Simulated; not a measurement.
# BH₄ (doublet): one geometry, many settings, part 2 of 2

Gaussian basis; the settings change from run to run. The steps go on from the part before.

### 6 NEVPT2(3,2)/cc-pVDZ

Input file in.yaml:

```yaml
crystal:
  periodic: [false, false, false]
  atoms:
    - {symbol: B, position_ang: [0.000000, 0.000000, 0.000000]}
    - {symbol: H, position_ang: [0.414685, 0.812495, 0.810653]}
    - {symbol: H, position_ang: [-0.424327, -0.807694, 0.810461]}
    - {symbol: H, position_ang: [-0.412812, 0.808646, -0.815443]}
    - {symbol: H, position_ang: [0.422454, -0.813448, -0.805671]}
basis:
  gaussian: {orbitals: cc-pVDZ}
magnetization: {spin_polarized: false, initial_magnetization: 1}
correlation: {method: sc_nevpt2, electrons: valence, active_space: {window: {electrons: 3, orbitals: 2}}}
accuracy: high
```

Run with:

```console
> dft run in.yaml --threads 1 --pin off --events-out ev --progress --plain --max-ram 2393MiB
```

Standard output:

```text
Functional definition: HF
  name "HF"
  cite "Fock, Z. Phys. 61, 126 (1930) doi:10.1007/BF01340294"
  parent pbe
  exchange = exact_x
  correlation = 0
752 factors; integrals over basis functions are off by at most 2.8e-9 eV
mean field evaluation 1: about -730.6219 eV, gradient 1.0e1 eV
mean field evaluation 2: about -730.6221 eV, gradient 1.0e1 eV
mean field evaluation 4: about -731.0273 eV, gradient 2.8e-1 eV
mean field evaluation 8: about -731.0278 eV, gradient 3.1e-8 eV
mean field -731.02779041 eV, -26.8647757890 hartree, gradient 2.0e-8 eV, S^2 0.750000; 0 other end points of the search recorded, 0 dependent functions left out
reference -731.02779041 eV, -26.8647757890 hartree; 5, 4 occupied and 29, 30 virtual orbitals, 752 factors
state -731.02779041 eV, -26.8647757890 hartree
state -731.02779041 eV, -26.8647757890 hartree; corrected -734.31005377 eV, -26.9853967428 hartree
WARN: 1 active orbitals are nearly empty or full. The corrections depend on them more than the energy does, and are more stable in an active space without them
Total energy: -734.31005377 eV, -26.9853967428 hartree
```

Run time: 0.93 s. Hardware: 1 thread of Intel Xeon Platinum 8259CL at 2.50GHz, shared host.

From the report: 1 determinant; active occupations 2.00, 1.00. The report marks this result as in doubt.

### 7 CASSCF(1,9)/cc-pVDZ

in.yaml, as its differences from that of step 6:

```diff
@@ -11,3 +11,3 @@
 magnetization: {spin_polarized: false, initial_magnetization: 1}
-correlation: {method: sc_nevpt2, electrons: valence, active_space: {window: {electrons: 3, orbitals: 2}}}
+correlation: {active_space: {window: {electrons: 1, orbitals: 9}}}
 accuracy: high
```

The command is unchanged.

Standard output:

```text
Functional definition: HF
  name "HF"
  cite "Fock, Z. Phys. 61, 126 (1930) doi:10.1007/BF01340294"
  parent pbe
  exchange = exact_x
  correlation = 0
752 factors; integrals over basis functions are off by at most 2.8e-9 eV
mean field evaluation 1: about -730.6219 eV, gradient 1.0e1 eV
mean field evaluation 2: about -730.6221 eV, gradient 1.0e1 eV
mean field evaluation 4: about -731.0273 eV, gradient 2.8e-1 eV
mean field evaluation 8: about -731.0278 eV, gradient 3.1e-8 eV
mean field -731.02779041 eV, -26.8647757890 hartree, gradient 2.0e-8 eV, S^2 0.750000; 0 other end points of the search recorded, 0 dependent functions left out
reference -731.02779041 eV, -26.8647757890 hartree; 5, 4 occupied and 29, 30 virtual orbitals, 752 factors
state -731.02779041 eV, -26.8647757890 hartree
Total energy: -731.02779041 eV, -26.8647757890 hartree
```

Wall time 0.96 s (1 thread of Intel Xeon Platinum 8259CL at 2.50GHz, shared host).

From the report: 9 determinants; active occupations 1.00, 0.00, 0.00, 0.00, 0.00, 0.00, 0.00, 0.00, 0.00. 

### 8 MP2 on ROHF/6-31G

in.yaml, as its differences from that of step 7:

```diff
@@ -9,5 +9,6 @@
 basis:
-  gaussian: {orbitals: cc-pVDZ}
+  gaussian: {orbitals: 6-31G}
 magnetization: {spin_polarized: false, initial_magnetization: 1}
-correlation: {active_space: {window: {electrons: 1, orbitals: 9}}}
+correlation: {method: mp2, electrons: valence}
 accuracy: high
+scf: {lower_state_search: light}
```

Launched as before.

Standard output:

```text
Functional definition: HF
  name "HF"
  cite "Fock, Z. Phys. 61, 126 (1930) doi:10.1007/BF01340294"
  parent pbe
  exchange = exact_x
  correlation = 0
410 factors; integrals over basis functions are off by at most 2.4e-9 eV
mean field evaluation 1: about -730.2635 eV, gradient 9.2e0 eV
mean field evaluation 2: about -730.2636 eV, gradient 9.2e0 eV
mean field evaluation 4: about -730.5979 eV, gradient 1.8e-1 eV
mean field evaluation 8: about -730.5980 eV, gradient 9.5e-5 eV
mean field -730.59797607 eV, -26.8489804035 hartree, gradient 3.1e-8 eV, S^2 0.750000; 0 other end points of the search recorded, 0 dependent functions left out
mean field evaluation 16: about -730.6879 eV, gradient 2.5e-1 eV
1 core orbitals not correlated: weight in the atoms' cores, before any rotation towards them, 1.000 or more for the frozen orbitals, at most 0.000 for the correlated occupied ones
reference -730.59797607 eV, -26.8489804035 hartree; 4, 3 occupied and 12, 13 virtual orbitals, 410 factors
second order -1.94907881 eV of doubles, -0.04576634 eV of singles
Total energy: -732.59282122 eV, -26.9222896105 hartree
```

It took 0.21 s on 1 thread of Intel Xeon Platinum 8259CL at 2.50GHz, shared host.

### 9 CCSD(T) on UHF/cc-pVDZ

in.yaml, as its differences from that of step 8:

```diff
@@ -9,6 +9,4 @@
 basis:
-  gaussian: {orbitals: 6-31G}
-magnetization: {spin_polarized: false, initial_magnetization: 1}
-correlation: {method: mp2, electrons: valence}
-accuracy: high
-scf: {lower_state_search: light}
+  gaussian: {orbitals: cc-pVDZ}
+magnetization: {spin_polarized: true, initial_magnetization: 1}
+correlation: {method: ccsd_t, electrons: valence, diis_vectors: 12}
```

The command is unchanged.

Standard output:

```text
Functional definition: HF
  name "HF"
  cite "Fock, Z. Phys. 61, 126 (1930) doi:10.1007/BF01340294"
  parent pbe
  exchange = exact_x
  correlation = 0
301 factors; integrals over basis functions are off by at most 8.8e-4 eV
mean field evaluation 1: about -730.6481 eV, gradient 7.8e0 eV
mean field evaluation 2: about -730.6484 eV, gradient 7.8e0 eV
mean field evaluation 4: about -731.1643 eV, gradient 6.7e-1 eV
mean field evaluation 8: about -731.1737 eV, gradient 1.4e-3 eV
mean field evaluation 16: about -731.1737 eV, gradient 2.4e-6 eV
mean field evaluation 32: about -728.0938 eV, gradient 9.8e-2 eV
mean field -731.17370438 eV, -26.8701380287 hartree, gradient 2.4e-6 eV, S^2 0.768471; 2 other end points of the search recorded, 0 dependent functions left out
determinant -731.17370438 eV, -26.8701380287 hartree, with singles and doubles -735.11070414 eV, -27.0148201013 hartree
determinant -728.09400460 eV, -26.7569611491 hartree, with singles and doubles -731.98908038 eV, -26.9001025439 hartree
1 core orbitals not correlated: weight in the atoms' cores, before any rotation towards them, 1.000 or more for the frozen orbitals, at most 0.000 for the correlated occupied ones
reference -731.17370438 eV, -26.8701380287 hartree; 4, 3 occupied and 29, 30 virtual orbitals, 301 factors
second order -3.14532679 eV of doubles, -0.00000000 eV of singles
cycle   1  -3.90737471 eV  change   -2.0e-1 eV  update   1.7e-2
cycle   2  -3.91254621 eV  change   -5.2e-3 eV  update   4.8e-3
cycle   3  -3.91553841 eV  change   -3.0e-3 eV  update   1.6e-3
cycle   4  -3.91625891 eV  change   -7.2e-4 eV  update   5.6e-4
cycle   5  -3.91643372 eV  change   -1.7e-4 eV  update   1.9e-4
cycle   6  -3.91648043 eV  change   -4.7e-5 eV  update   5.1e-5
cycle   7  -3.91647077 eV  change    9.7e-6 eV  update   1.3e-5
cycle   8  -3.91646630 eV  change    4.5e-6 eV  update   2.9e-6
perturbative correction -0.08480985 eV, -0.0031167046 hartree
Total energy: -735.17498053 eV, -27.0171822149 hartree
```

Wall time 0.96 s (1 thread of Intel Xeon Platinum 8259CL at 2.50GHz, shared host).

From the report: ⟨S²⟩ of the determinant 0.768 (pure doublet: 0.75); correlation -4.0013 eV; T1 0.015; largest double amplitude 0.04.

### 10 CASSCF(5,5)/def2-mTZVP

in.yaml, as its differences from that of step 9:

```diff
@@ -9,4 +9,6 @@
 basis:
-  gaussian: {orbitals: cc-pVDZ}
-magnetization: {spin_polarized: true, initial_magnetization: 1}
-correlation: {method: ccsd_t, electrons: valence, diis_vectors: 12}
+  gaussian: {orbitals: def2-mTZVP}
+magnetization: {spin_polarized: false, initial_magnetization: 1}
+correlation: {active_space: {window: {electrons: 5, orbitals: 5}}}
+accuracy: high
+output: {forces: true}
```

Launched as before.

Standard output:

```text
Functional definition: HF
  name "HF"
  cite "Fock, Z. Phys. 61, 126 (1930) doi:10.1007/BF01340294"
  parent pbe
  exchange = exact_x
  correlation = 0
642 factors; integrals over basis functions are off by at most 8.5e-9 eV
mean field evaluation 1: about -730.6260 eV, gradient 1.1e1 eV
mean field evaluation 2: about -730.6279 eV, gradient 1.1e1 eV
mean field evaluation 4: about -731.0966 eV, gradient 5.4e-1 eV
mean field evaluation 8: about -731.0978 eV, gradient 6.1e-8 eV
mean field -731.09781230 eV, -26.8673490463 hartree, gradient 1.9e-8 eV, S^2 0.750000; 0 other end points of the search recorded, 0 dependent functions left out
reference -731.09781230 eV, -26.8673490463 hartree; 5, 4 occupied and 26, 27 virtual orbitals, 642 factors
state -731.93761809 eV, -26.8982113397 hartree
the calculation of the forces begins
Total energy: -731.93761809 eV, -26.8982113397 hartree
Atom 0 at     0.000000     0.000000     0.000000 Å, force    -0.475675     0.000541    -0.002831 eV/Å
Atom 1 at     0.414685     0.812495     0.810653 Å, force     0.191803     0.296680     0.296293 eV/Å
Atom 2 at    -0.424327    -0.807694     0.810461 Å, force     0.045515     0.126234    -0.126767 eV/Å
Atom 3 at    -0.412812     0.808646    -0.815443 Å, force     0.043716    -0.126336     0.127298 eV/Å
Atom 4 at     0.422454    -0.813448    -0.805671 Å, force     0.194640    -0.297120    -0.293994 eV/Å
Dipole moment:     0.007061    -0.000008     0.000042 e Å
```

Run time: 1.8 s. Hardware: 1 thread of Intel Xeon Platinum 8259CL at 2.50GHz, shared host.

From the report: 100 determinants; active occupations 1.99, 1.97, 1.00, 0.02, 0.02.

### 11 All runs side by side

Where basis and cores are those of an earlier UCCSDT(Q)/cc-pVDZ run (-735.1973 eV), and the state is the same kind, the miss against it is given. † marks a result that the program doubts.

| level | correlated | functions | energy (eV) | from UCCSDT(Q) (meV) | time |
| --- | --- | --- | --- | --- | --- |
| CASSCF(5,4)/STO-3G (excited root 1 of an average) |  | 9 | -718.3074 |  | 0.15 s |
| CCSD(T) on ROHF/def2-SVP | outside noble gas | 34 | -734.6108 |  | 1.4 s |
| CCSD on ROHF/cc-pVDZ | outside noble gas | 34 | -735.0885 | 108.8 | 1.6 s |
| MP2 on UHF/6-31++G** (beside a point charge) | all | 43 | -734.5418 |  | 0.75 s |
| NEVPT2(3,2)/cc-pVDZ † | valence | 34 | -734.3101 |  | 0.93 s |
| CASSCF(1,9)/cc-pVDZ |  | 34 | -731.0278 | 4169.5 | 0.96 s |
| MP2 on ROHF/6-31G | valence | 17 | -732.5928 |  | 0.21 s |
| CCSD(T) on UHF/cc-pVDZ | valence | 34 | -735.1750 | 22.3 | 0.96 s |
| CASSCF(5,5)/def2-mTZVP |  | 31 | -731.9376 |  | 1.8 s |

### 12 Summary of results

The summary covers parts 1 to 2.

| quantity | value |
| --- | --- |
| runs | 9 |
| quickest | CASSCF(5,4)/STO-3G (excited root 1 of an average), 0.15 s |
| slowest | CASSCF(5,5)/def2-mTZVP, 1.8 s |

What this shows: Total energies in different bases, with other cores or another treatment of relativity can't be set against each other. CASSCF(5,5)/def2-mTZVP took 12 times as long as CASSCF(5,4)/STO-3G (excited root 1 of an average); the jobs differ in more than the method. Among the correlated runs with a miss given, it spans +22 to +109 meV. Hartree-Fock, CASSCF and CASCI lack dynamic correlation by design.
